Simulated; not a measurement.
According to DFT-HSE06 with PAW potentials, SrTe in the rock salt structure (Fm-3m) relaxes to a = 6.696 Å. Sr has 6 nearest neighbours from 3.35 Å (octahedral); Te has 6 nearest neighbours from 3.35 Å (octahedral).

The Kohn–Sham gap is 2.48 eV (indirect). The valence maximum lies at Γ and the conduction minimum at X (3 equivalent valleys).

The bulk modulus is 34.3 GPa. Bader charges are Sr +1.49, Te -1.49 e.

Measured, for comparison: a (Å) 6.659 [temperature not stated; as given in S. C. Rakesh Roshan, N. Yedukondalu, Rajmohan Muthaiah et al., ACS Applied Energy Materials (2021), arXiv:2110.13857] against 6.696; B₀ (GPa) 39.5 [temperature not stated; as given in S. C. Rakesh Roshan, N. Yedukondalu, Rajmohan Muthaiah et al., ACS Applied Energy Materials (2021), arXiv:2110.13857] against 34.3. The calculation is for a static lattice.

Symmetry was held in the HSE06 relaxation. The hybrid was solved on a coarse mesh, the path and, where they were found, the r²SCAN edge points; its band edges are the extreme levels among these. Spin–orbit coupling is left out wherever it is not named.

Potentials: the later of the program's two PAW sets.
